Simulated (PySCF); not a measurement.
# C2H5F: electronic excitations at several levels of theory

Aim: compute the electronic excitations of C2H5F (`CCF`) at several levels, and see how far they spread and what each costs.

The runs use PySCF 2.14.0, with density-fitted response routines of our own; the level of theory stands in each step. All values are computed, except where a source is named. Atoms count from 0, in the outputs and in this text.

**Experimental background.**

From NIST CCCBDB Release 22 (SRD 101), experimental dipoles, for the gas: dipole moment 1.96 D.

From NIST CCCBDB Release 22 (SRD 101), experimental polarizabilities, for the gas: polarisability 4.164 Å³.

The runs below are set against these values where they give the same quantity.

## Step 1: The molecule as given

8 atoms, charge 0, multiplicity 1; geometry from: MMFF94s.

Bonds of the start (Å): C0–C1 1.51, C1–F2 1.36, C0–H3 1.09, C0–H4 1.09, C0–H5 1.09, C1–H6 1.09, C1–H7 1.09.

## Step 2: Relaxing the molecule at PBE0-D3(BJ)/def2-SVP

What the job is given:

```
{"job": {"xc": "PBE0", "basis": "def2-SVP", "d3": "d3bj", "grid": 1, "kind": "geom"}, "charge": 0, "multiplicity": 1}
C      0.758655     0.089604     0.052849
C     -0.730498    -0.154085    -0.006342
F     -1.306946     0.833938    -0.740283
H      1.259829    -0.687114     0.636889
H      1.182860     0.103502    -0.955833
H      0.967645     1.063658     0.505756
H     -1.174608    -0.139204     0.992602
H     -0.956936    -1.110299    -0.485638
```

The log of the run:

```text
step   0  E = -178.73078676  max force = 0.012239
step   1  E = -178.73137208  max force = 0.001592
step   2  E = -178.73140376  max force = 0.000359
step   3  E = -178.73140610  max force = 0.000104
optimisation converged
```

Run time: 5.1 s. Hardware: 1 thread, shared host.

Step by step:

```tsv
step	energy from step 0 (eV)	largest force component (eV/Å)
0	0.0000	0.6294
1	-0.0159	0.0819
2	-0.0168	0.0185
3	-0.0169	0.0053
```

Close pairs (by a distance rule), those that changed most:

```tsv
bond	before (Å)	after (Å)	change (Å)
C1–F2	1.359	1.374	+0.015
C1–H7	1.093	1.104	+0.011
C1–H6	1.093	1.104	+0.011
C0–H3	1.093	1.100	+0.007
C0–H4	1.094	1.100	+0.006
C0–H5	1.094	1.100	+0.006
C0–C1	1.510	1.506	-0.004
```

The next job starts from the end point, and lists it.

```tsv
at the end point	value
point group (found at 0.08 Å tolerance)	Cs
rotational constants (GHz, main isotopes)	36.569, 9.442, 8.294
dipole moment (D)	1.77
```

## Step 3: Excited states and response: BHandHLYP/def2-SVPD

What the job is given:

```
{"job": {"kind": "uv", "xc": "BHandHLYP", "basis": "def2-SVPD", "ip": true}, "charge": 0, "multiplicity": 1}
C      0.761585     0.078709     0.055251
C     -0.728775    -0.128283    -0.018786
F     -1.314255     0.875874    -0.751974
H      1.233529    -0.721865     0.644621
H      1.205202     0.074717    -0.951414
H      0.996407     1.042670     0.530422
H     -1.180644    -0.128036     0.988710
H     -0.972734    -1.092991    -0.497507
```

Level: TDDFT BHandHLYP/def2-SVPD, vertical, gas phase, core orbitals frozen in the response.

The log of the run:

```text
coarse grid: 6360 points
cycle   1  E = -178.7926740778  dE =  1.076e-01  |g| = 4.270e-01  |ddm| = 2.978e+00
cycle   2  E = -178.7951046909  dE = -2.431e-03  |g| = 4.529e-01  |ddm| = 7.029e-01
cycle   3  E = -178.8278596948  dE = -3.276e-02  |g| = 3.669e-02  |ddm| = 3.253e-01
cycle   4  E = -178.8280734006  dE = -2.137e-04  |g| = 1.491e-02  |ddm| = 4.604e-02
cycle   5  E = -178.8281256122  dE = -5.221e-05  |g| = 2.740e-03  |ddm| = 1.943e-02
cycle   6  E = -178.8281274572  dE = -1.845e-06  |g| = 2.105e-04  |ddm| = 3.502e-03
final grid: 60880 points
cycle   7  E = -178.8464118496  dE = -8.808e-06  |g| = 2.627e-03  |ddm| = 3.039e-02
cycle   8  E = -178.8464118500  dE = -4.310e-10  |g| = 2.776e-03  |ddm| = 5.470e-03
cycle   9  E = -178.8464132520  dE = -1.402e-06  |g| = 1.925e-04  |ddm| = 2.007e-03
cycle  10  E = -178.8464132581  dE = -6.170e-09  |g| = 8.230e-05  |ddm| = 2.523e-04
cycle  11  E = -178.8464132596  dE = -1.454e-09  |g| = 4.409e-06  |ddm| = 9.265e-05
cycle  12  E = -178.8464132596  dE = -4.263e-12  |g| = 1.027e-06  |ddm| = 8.089e-06
converged SCF energy = -178.8464132596

Static polarisability (au): isotropic 27.884, principal 26.557 27.710 29.385

Singlet excitations
state   eV       nm        f      main configurations
  1   9.4692    130.9   0.00548   H->L 0.92
  2   9.9855    124.2   0.00941   H-1->L 0.90
  3  10.3231    120.1   0.05129   H->L+1 0.63, H->L+3 0.18
  4  10.7257    115.6   0.08075   H->L+3 0.62, H->L+1 0.23
  5  10.7327    115.5   0.05164   H-1->L+1 0.53, H-1->L+3 0.26
  6  11.0039    112.7   0.09967   H-2->L 0.85
  7  11.1531    111.2   0.00015   H->L+2 0.50, H-1->L+3 0.22, H-1->L+1 0.18
  8  11.1759    110.9   0.26653   H->L+2 0.45, H-1->L+3 0.30, H-1->L+1 0.17
  9  11.4186    108.6   0.03594   H-1->L+2 0.95
 10  11.5926    107.0   0.02462   H-3->L 0.80, H->L+4 0.09

Triplet excitations (Tamm-Dancoff, eV): 9.1242 9.6194 9.8626 10.1829
Vertical ionisation energy (delta-SCF) = 12.4538 eV
```

It took 17 s on 1 thread, shared host.

Frontier orbitals and where they lie:

```tsv
orbital	eV	atoms
HOMO−3	-12.99	F2 33 %, C0 32 %, H4 12 %
HOMO−2	-12.61	C0 44 %, H3 23 %, F2 8 %
HOMO−1	-11.40	F2 36 %, C1 25 %, C0 24 %
HOMO	-11.01	C1 26 %, F2 23 %, C0 14 %
LUMO	1.24	C0 29 %, C1 26 %, H3 12 %
LUMO+1	2.04	C1 15 %, C0 14 %, H6 13 %
LUMO+2	2.91	F2 20 %, H7 20 %, H6 19 %
```

With each of the 10 states as a Gaussian band of 0.4 eV half-width at 1/e, the curve within the window shown has maxima at 112 nm (ε 17,000) L/(mol cm). Beyond the last state computed it falls off for lack of states. The curve at chosen wavelengths:

| nm | ε (L/mol/cm) |
| --- | --- |
| 104 | 1391 |
| 105 | 2651 |
| 107 | 7225 |
| 108 | 10350 |
| 110 | 15974 |
| 111 | 17341 |
| 112 | 17402 |
| 114 | 14558 |
| 115 | 12465 |
| 117 | 8476 |
| 118 | 6842 |
| 119 | 5484 |
| 121 | 3459 |
| 122 | 2706 |
| 124 | 1579 |
| 125 | 1182 |
| 126 | 883 |
| 128 | 522 |
| 129 | 422 |
| 131 | 300 |
| 132 | 254 |
| 133 | 211 |
| 135 | 132 |
| 136 | 97 |
| 138 | 47 |
| 139 | 30 |

Further results of this job:

```tsv
property	computed	measured
dipole moment (D)	2.01	1.96
polarisability (Å³)	4.13	4.16
HOMO–LUMO gap (eV)	12.25	–
−ε(HOMO) (eV)	11.01	–
```

Measured: gas; NIST CCCBDB Release 22 (SRD 101), experimental dipoles; gas; NIST CCCBDB Release 22 (SRD 101), experimental polarizabilities.

## Step 4: Ultraviolet spectrum: CAM-B3LYP/def2-SVPD

Settings changed since step 3:

```diff
@@ -1,2 +1,2 @@
-{"job": {"kind": "uv", "xc": "BHandHLYP", "basis": "def2-SVPD", "ip": true}, "charge": 0, "multiplicity": 1}
+{"job": {"kind": "uv", "xc": "CAM-B3LYP", "basis": "def2-SVPD", "ip": true}, "charge": 0, "multiplicity": 1}
 C      0.761585     0.078709     0.055251
```

With the program's defaults for keys left out, this is: TDDFT CAM-B3LYP/def2-SVPD, vertical, gas phase, core orbitals frozen in the response.

The log of the run:

```text
coarse grid: 6360 points
cycle   1  E = -178.8025066151  dE =  1.130e-01  |g| = 4.388e-01  |ddm| = 3.096e+00
cycle   2  E = -178.7929566553  dE =  9.550e-03  |g| = 5.399e-01  |ddm| = 7.476e-01
cycle   3  E = -178.8383115345  dE = -4.535e-02  |g| = 3.973e-02  |ddm| = 3.608e-01
cycle   4  E = -178.8385593557  dE = -2.478e-04  |g| = 1.589e-02  |ddm| = 5.534e-02
cycle   5  E = -178.8386172134  dE = -5.786e-05  |g| = 2.981e-03  |ddm| = 2.042e-02
cycle   6  E = -178.8386193829  dE = -2.169e-06  |g| = 1.955e-04  |ddm| = 4.384e-03
final grid: 60880 points
cycle   7  E = -178.8669226038  dE = -1.524e-05  |g| = 3.688e-03  |ddm| = 2.865e-02
cycle   8  E = -178.8669218447  dE =  7.591e-07  |g| = 4.435e-03  |ddm| = 7.060e-03
cycle   9  E = -178.8669252124  dE = -3.368e-06  |g| = 3.108e-04  |ddm| = 3.003e-03
cycle  10  E = -178.8669252300  dE = -1.763e-08  |g| = 1.094e-04  |ddm| = 4.051e-04
cycle  11  E = -178.8669252327  dE = -2.651e-09  |g| = 8.116e-06  |ddm| = 1.299e-04
cycle  12  E = -178.8669252327  dE = -1.972e-11  |g| = 1.895e-06  |ddm| = 1.583e-05
converged SCF energy = -178.8669252327

Static polarisability (au): isotropic 28.704, principal 27.261 28.527 30.324

Singlet excitations
state   eV       nm        f      main configurations
  1   8.9565    138.4   0.00533   H->L 0.90
  2   9.3878    132.1   0.00980   H-1->L 0.89
  3   9.8207    126.2   0.02853   H->L+1 0.59, H->L+3 0.20
  4  10.1978    121.6   0.03515   H-1->L+1 0.55, H-1->L+3 0.24, H-1->L 0.09
  5  10.2481    121.0   0.07390   H->L+3 0.60, H->L+1 0.26
  6  10.5640    117.4   0.04076   H-2->L 0.30, H->L+2 0.24, H-1->L+3 0.22
  7  10.6241    116.7   0.04329   H->L+2 0.49, H-2->L 0.41
  8  10.6736    116.2   0.23054   H-1->L+3 0.34, H-2->L 0.21, H-1->L+1 0.18
  9  10.8410    114.4   0.03245   H-1->L+2 0.89
 10  10.9648    113.1   0.01852   H-3->L 0.83

Triplet excitations (Tamm-Dancoff, eV): 8.6775 9.0964 9.4229 9.7795
Vertical ionisation energy (delta-SCF) = 12.2443 eV
```

Run time: 17 s. Hardware: 1 thread, shared host.

In short: HOMO -10.90 eV, LUMO 1.40 eV; lowest singlet 8.96 eV.

## Step 5: Excited states and response: wB97X-D/def2-SVPD

Settings changed since step 4:

```diff
@@ -1,2 +1,2 @@
-{"job": {"kind": "uv", "xc": "CAM-B3LYP", "basis": "def2-SVPD", "ip": true}, "charge": 0, "multiplicity": 1}
+{"job": {"kind": "uv", "xc": "wB97X-D", "basis": "def2-SVPD", "ip": true}, "charge": 0, "multiplicity": 1}
 C      0.761585     0.078709     0.055251
```

Method: TDDFT wB97X-D/def2-SVPD, vertical, gas phase, core orbitals frozen in the response.

The log of the run:

```text
coarse grid: 6360 points
cycle   1  E = -178.8237055803  dE =  1.194e-01  |g| = 4.409e-01  |ddm| = 2.959e+00
cycle   2  E = -178.8230174478  dE =  6.881e-04  |g| = 4.907e-01  |ddm| = 7.080e-01
cycle   3  E = -178.8600814513  dE = -3.706e-02  |g| = 3.483e-02  |ddm| = 3.288e-01
cycle   4  E = -178.8602885283  dE = -2.071e-04  |g| = 1.253e-02  |ddm| = 4.727e-02
cycle   5  E = -178.8603260808  dE = -3.755e-05  |g| = 2.733e-03  |ddm| = 1.878e-02
cycle   6  E = -178.8603280326  dE = -1.952e-06  |g| = 2.495e-04  |ddm| = 4.576e-03
final grid: 60880 points
cycle   7  E = -178.8857891859  dE = -6.162e-05  |g| = 6.039e-03  |ddm| = 6.554e-02
cycle   8  E = -178.8857887698  dE =  4.161e-07  |g| = 7.012e-03  |ddm| = 1.197e-02
cycle   9  E = -178.8857960839  dE = -7.314e-06  |g| = 2.792e-04  |ddm| = 3.912e-03
cycle  10  E = -178.8857961188  dE = -3.490e-08  |g| = 1.463e-04  |ddm| = 1.303e-03
cycle  11  E = -178.8857961241  dE = -5.224e-09  |g| = 2.054e-05  |ddm| = 2.237e-04
cycle  12  E = -178.8857961243  dE = -2.129e-10  |g| = 3.791e-06  |ddm| = 6.829e-05
converged SCF energy = -178.8857961243

Static polarisability (au): isotropic 28.581, principal 27.150 28.394 30.198

Singlet excitations
state   eV       nm        f      main configurations
  1   9.2376    134.2   0.00638   H->L 0.89
  2   9.6904    127.9   0.01074   H-1->L 0.87
  3  10.0826    123.0   0.02682   H->L+1 0.51, H->L+2 0.28
  4  10.4448    118.7   0.03321   H-1->L+1 0.48, H-1->L+2 0.30, H-1->L 0.10
  5  10.5101    118.0   0.09572   H->L+2 0.57, H->L+1 0.31
  6  10.8392    114.4   0.06287   H-2->L 0.48, H-1->L+2 0.22, H-1->L+1 0.18
  7  10.8982    113.8   0.03082   H->L+3 0.71, H-2->L 0.19
  8  10.9157    113.6   0.25972   H-1->L+2 0.31, H-2->L 0.24, H->L+3 0.19
  9  11.1578    111.1   0.02892   H-1->L+3 0.95
 10  11.2389    110.3   0.01565   H-3->L 0.78, H->L+4 0.09

Triplet excitations (Tamm-Dancoff, eV): 9.0626 9.4343 9.7274 10.0386
Vertical ionisation energy (delta-SCF) = 12.1581 eV
```

Wall time 15 s (1 thread, shared host).

In short: HOMO -11.35 eV, LUMO 2.46 eV; lowest singlet 9.24 eV.

## Step 6: Ultraviolet spectrum: LC-wPBE/def2-SVPD

Settings changed since step 5:

```diff
@@ -1,2 +1,2 @@
-{"job": {"kind": "uv", "xc": "wB97X-D", "basis": "def2-SVPD", "ip": true}, "charge": 0, "multiplicity": 1}
+{"job": {"kind": "uv", "xc": "LC-wPBE", "basis": "def2-SVPD", "ip": true}, "charge": 0, "multiplicity": 1}
 C      0.761585     0.078709     0.055251
```

With the program's defaults for keys left out, this is: TDDFT LC-wPBE/def2-SVPD, vertical, gas phase, core orbitals frozen in the response.

The log of the run:

```text
coarse grid: 6360 points
cycle   1  E = -178.7677749345  dE =  1.574e-01  |g| = 4.618e-01  |ddm| = 2.880e+00
cycle   2  E = -178.7735751782  dE = -5.800e-03  |g| = 4.841e-01  |ddm| = 7.029e-01
cycle   3  E = -178.8093798650  dE = -3.580e-02  |g| = 3.655e-02  |ddm| = 3.215e-01
cycle   4  E = -178.8096297732  dE = -2.499e-04  |g| = 1.279e-02  |ddm| = 4.836e-02
cycle   5  E = -178.8096707530  dE = -4.098e-05  |g| = 3.076e-03  |ddm| = 1.907e-02
cycle   6  E = -178.8096732480  dE = -2.495e-06  |g| = 3.201e-04  |ddm| = 5.300e-03
final grid: 60880 points
cycle   7  E = -178.8422074192  dE = -1.575e-05  |g| = 9.207e-03  |ddm| = 3.059e-02
cycle   8  E = -178.8422052539  dE =  2.165e-06  |g| = 1.022e-02  |ddm| = 1.207e-02
cycle   9  E = -178.8422217241  dE = -1.647e-05  |g| = 2.761e-04  |ddm| = 5.753e-03
cycle  10  E = -178.8422217407  dE = -1.661e-08  |g| = 1.197e-04  |ddm| = 4.994e-04
cycle  11  E = -178.8422217443  dE = -3.546e-09  |g| = 1.138e-05  |ddm| = 1.497e-04
cycle  12  E = -178.8422217443  dE = -5.377e-11  |g| = 2.481e-06  |ddm| = 2.567e-05
converged SCF energy = -178.8422217443

Static polarisability (au): isotropic 28.065, principal 26.685 27.902 29.608

Singlet excitations
state   eV       nm        f      main configurations
  1   9.4503    131.2   0.00844   H->L 0.78, H->L+1 0.12
  2   9.9012    125.2   0.00899   H-1->L 0.72, H-1->L+1 0.12, H-1->L+3 0.08
  3  10.2647    120.8   0.00805   H->L+3 0.37, H->L+1 0.24, H->L 0.12
  4  10.6993    115.9   0.01444   H-1->L+3 0.36, H-1->L 0.21, H-1->L+1 0.21
  5  10.7679    115.1   0.12293   H->L+1 0.44, H->L+3 0.36
  6  11.1474    111.2   0.09937   H-2->L 0.60, H-1->L+1 0.12, H->L+2 0.12
  7  11.1515    111.2   0.14413   H->L+2 0.81
  8  11.2749    110.0   0.14102   H-1->L+1 0.43, H-1->L+3 0.28, H-2->L 0.18
  9  11.4300    108.5   0.02686   H-1->L+2 0.93
 10  11.6221    106.7   0.00426   H-3->L 0.64, H->L+4 0.10

Triplet excitations (Tamm-Dancoff, eV): 9.0636 9.5048 9.7039 10.0934
Vertical ionisation energy (delta-SCF) = 12.3582 eV
```

Wall time 25 s (1 thread, shared host).

In short: HOMO -12.21 eV, LUMO 2.49 eV; lowest singlet 9.45 eV.

## Step 7: Excited states and response: PBE0/6-31G*

Settings changed since step 6:

```diff
@@ -1,2 +1,2 @@
-{"job": {"kind": "uv", "xc": "LC-wPBE", "basis": "def2-SVPD", "ip": true}, "charge": 0, "multiplicity": 1}
+{"job": {"kind": "uv", "xc": "PBE0", "basis": "6-31G*"}, "charge": 0, "multiplicity": 1}
 C      0.761585     0.078709     0.055251
```

With the program's defaults for keys left out, this is: TDDFT PBE0/6-31G*, vertical, gas phase, core orbitals frozen in the response.

The log of the run:

```text
coarse grid: 6360 points
cycle   1  E = -178.8232008420  dE =  9.479e-02  |g| = 4.884e-01  |ddm| = 2.224e+00
cycle   2  E = -178.8006565131  dE =  2.254e-02  |g| = 6.339e-01  |ddm| = 8.527e-01
cycle   3  E = -178.8668112245  dE = -6.615e-02  |g| = 4.848e-02  |ddm| = 4.822e-01
cycle   4  E = -178.8672606715  dE = -4.494e-04  |g| = 1.855e-02  |ddm| = 4.776e-02
cycle   5  E = -178.8673428357  dE = -8.216e-05  |g| = 1.929e-03  |ddm| = 1.617e-02
cycle   6  E = -178.8673435954  dE = -7.597e-07  |g| = 5.019e-04  |ddm| = 1.673e-03
final grid: 60880 points
cycle   7  E = -178.8559293046  dE = -1.195e-05  |g| = 7.069e-03  |ddm| = 1.183e-02
cycle   8  E = -178.8559226489  dE =  6.656e-06  |g| = 9.429e-03  |ddm| = 1.178e-02
cycle   9  E = -178.8559403411  dE = -1.769e-05  |g| = 6.596e-04  |ddm| = 6.361e-03
cycle  10  E = -178.8559404276  dE = -8.649e-08  |g| = 1.008e-04  |ddm| = 6.010e-04
cycle  11  E = -178.8559404294  dE = -1.755e-09  |g| = 1.646e-05  |ddm| = 7.448e-05
cycle  12  E = -178.8559404294  dE = -5.070e-11  |g| = 7.050e-06  |ddm| = 1.681e-05
converged SCF energy = -178.8559404294

Static polarisability (au): isotropic 23.264, principal 22.871 22.912 24.009

Singlet excitations
state   eV       nm        f      main configurations
  1  10.5127    117.9   0.03037   H->L 0.84, H->L+1 0.14
  2  10.7599    115.2   0.01077   H-1->L 0.72, H-1->L+1 0.23
  3  10.9351    113.4   0.00142   H->L+1 0.75, H->L 0.15
  4  11.1458    111.2   0.00714   H-1->L+1 0.67, H-1->L 0.25
  5  11.9059    104.1   0.01126   H-1->L+2 0.90
  6  12.0143    103.2   0.13239   H->L+2 0.88
  7  12.1499    102.0   0.16939   H->L+3 0.85
  8  12.3043    100.8   0.16429   H-1->L+3 0.84
  9  12.4116     99.9   0.00150   H-3->L 0.69, H->L+4 0.18
 10  12.4859     99.3   0.08819   H-2->L 0.86, H-1->L+4 0.08

Triplet excitations (Tamm-Dancoff, eV): 9.8188 10.0768 10.2115 10.4543
```

Run time: 2.4 s. Hardware: 1 thread, shared host.

Key values: HOMO -8.98 eV, LUMO 3.13 eV; lowest singlet 10.51 eV.

## Step 8: Ultraviolet spectrum: PBE0/def2-SVP

Settings changed since step 7:

```diff
@@ -1,2 +1,2 @@
-{"job": {"kind": "uv", "xc": "PBE0", "basis": "6-31G*"}, "charge": 0, "multiplicity": 1}
+{"job": {"kind": "uv", "xc": "PBE0", "basis": "def2-SVP"}, "charge": 0, "multiplicity": 1}
 C      0.761585     0.078709     0.055251
```

With the program's defaults for keys left out, this is: TDDFT PBE0/def2-SVP, vertical, gas phase, core orbitals frozen in the response.

The log of the run:

```text
coarse grid: 6360 points
cycle   1  E = -178.6637152183  dE =  7.826e-02  |g| = 4.681e-01  |ddm| = 2.514e+00
cycle   2  E = -178.6418994869  dE =  2.182e-02  |g| = 6.094e-01  |ddm| = 8.813e-01
cycle   3  E = -178.7034134573  dE = -6.151e-02  |g| = 4.552e-02  |ddm| = 5.008e-01
cycle   4  E = -178.7037707061  dE = -3.572e-04  |g| = 1.982e-02  |ddm| = 4.710e-02
cycle   5  E = -178.7038658700  dE = -9.516e-05  |g| = 2.254e-03  |ddm| = 1.817e-02
cycle   6  E = -178.7038669212  dE = -1.051e-06  |g| = 3.863e-04  |ddm| = 1.869e-03
final grid: 60880 points
cycle   7  E = -178.7285911643  dE = -1.289e-05  |g| = 6.268e-03  |ddm| = 1.352e-02
cycle   8  E = -178.7285861579  dE =  5.006e-06  |g| = 8.186e-03  |ddm| = 1.084e-02
cycle   9  E = -178.7286000964  dE = -1.394e-05  |g| = 6.250e-04  |ddm| = 5.974e-03
cycle  10  E = -178.7286001701  dE = -7.365e-08  |g| = 1.048e-04  |ddm| = 6.264e-04
cycle  11  E = -178.7286001720  dE = -1.953e-09  |g| = 1.300e-05  |ddm| = 7.623e-05
cycle  12  E = -178.7286001721  dE = -2.836e-11  |g| = 6.501e-06  |ddm| = 1.510e-05
converged SCF energy = -178.7286001721

Static polarisability (au): isotropic 23.687, principal 23.042 23.154 24.866

Singlet excitations
state   eV       nm        f      main configurations
  1   9.7107    127.7   0.01867   H->L 0.97
  2  10.1008    122.7   0.01419   H-1->L 0.96
  3  10.6246    116.7   0.05925   H->L+1 0.77, H->L+4 0.12
  4  10.8492    114.3   0.02893   H-1->L+1 0.76, H-1->L+4 0.10, H-1->L+3 0.08
  5  11.1418    111.3   0.20566   H->L+2 0.95
  6  11.1903    110.8   0.04307   H-1->L+2 0.96
  7  11.2753    110.0   0.12575   H->L+3 0.61, H->L+4 0.17, H->L+1 0.17
  8  11.5246    107.6   0.10722   H-2->L 0.61, H-1->L+3 0.27
  9  11.5480    107.4   0.09788   H-2->L 0.36, H-1->L+3 0.35, H-1->L+4 0.16
 10  11.6016    106.9   0.01079   H-3->L 0.82, H->L+4 0.12

Triplet excitations (Tamm-Dancoff, eV): 9.2089 9.6016 9.9530 10.1163
```

It took 3 s on 1 thread, shared host.

In short: HOMO -9.13 eV, LUMO 2.05 eV; lowest singlet 9.71 eV.

## Step 9: TDDFT and polarisability: PBE0/def2-TZVP

Settings changed since step 8:

```diff
@@ -1,2 +1,2 @@
-{"job": {"kind": "uv", "xc": "PBE0", "basis": "def2-SVP"}, "charge": 0, "multiplicity": 1}
+{"job": {"kind": "uv", "xc": "PBE0", "basis": "def2-TZVP"}, "charge": 0, "multiplicity": 1}
 C      0.761585     0.078709     0.055251
```

Level: TDDFT PBE0/def2-TZVP, vertical, gas phase, core orbitals frozen in the response.

The log of the run:

```text
coarse grid: 6360 points
cycle   1  E = -178.9007908833  dE =  9.236e-02  |g| = 4.710e-01  |ddm| = 1.788e+00
cycle   2  E = -178.8728954028  dE =  2.790e-02  |g| = 6.591e-01  |ddm| = 7.671e-01
cycle   3  E = -178.9392945462  dE = -6.640e-02  |g| = 5.647e-02  |ddm| = 4.671e-01
cycle   4  E = -178.9397823914  dE = -4.878e-04  |g| = 2.504e-02  |ddm| = 4.037e-02
cycle   5  E = -178.9399183717  dE = -1.360e-04  |g| = 2.918e-03  |ddm| = 1.562e-02
cycle   6  E = -178.9399199455  dE = -1.574e-06  |g| = 2.767e-04  |ddm| = 2.265e-03
final grid: 60880 points
cycle   7  E = -178.9389508709  dE = -3.980e-05  |g| = 5.995e-03  |ddm| = 2.568e-02
cycle   8  E = -178.9389470682  dE =  3.803e-06  |g| = 7.539e-03  |ddm| = 7.333e-03
cycle   9  E = -178.9389587980  dE = -1.173e-05  |g| = 8.566e-04  |ddm| = 4.035e-03
cycle  10  E = -178.9389588975  dE = -9.950e-08  |g| = 2.404e-04  |ddm| = 7.021e-04
cycle  11  E = -178.9389589068  dE = -9.275e-09  |g| = 2.168e-05  |ddm| = 1.651e-04
cycle  12  E = -178.9389589069  dE = -7.935e-11  |g| = 5.267e-06  |ddm| = 1.894e-05
converged SCF energy = -178.9389589069

Static polarisability (au): isotropic 27.193, principal 26.101 26.884 28.594

Singlet excitations
state   eV       nm        f      main configurations
  1   9.2732    133.7   0.00869   H->L 0.97
  2   9.6845    128.0   0.01071   H-1->L 0.95
  3  10.0489    123.4   0.03294   H->L+1 0.68, H->L+3 0.28
  4  10.3390    119.9   0.03288   H-1->L+1 0.67, H-1->L+3 0.28
  5  10.5897    117.1   0.11832   H->L+3 0.70, H->L+1 0.28
  6  10.8198    114.6   0.02765   H->L+2 0.66, H-1->L+3 0.23, H-1->L+1 0.10
  7  10.9242    113.5   0.26309   H-1->L+3 0.44, H->L+2 0.32, H-1->L+1 0.19
  8  10.9764    113.0   0.02733   H-1->L+2 0.94
  9  11.0078    112.6   0.11129   H-2->L 0.95
 10  11.0916    111.8   0.00496   H->L+4 0.80, H-3->L 0.18

Triplet excitations (Tamm-Dancoff, eV): 8.8666 9.2847 9.4878 9.7812
```

Wall time 6 s (1 thread, shared host).

Key values: HOMO -9.29 eV, LUMO 1.42 eV; lowest singlet 9.27 eV.

[end of part 1 of 2]
